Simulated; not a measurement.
### Question
CsI (CsCl type, Pm-3m) is relaxed with DFT-r²SCAN with PAW potentials. What lattice parameters of the conventional cell result?

### Answer
a = 4.611 Å.

### Question
Is it a metal or does it have a gap at this level?

### Answer
A gap of 4.51 eV, indirect.

Measured, for comparison: gap (eV) 6.20 [temperature not stated; as given in arXiv:cond-mat/9809176] against 4.51. The calculation is for a static lattice.

Symmetry was held in the r²SCAN relaxation. Spin–orbit coupling is left out.

Potentials: the later of the program's two PAW sets.
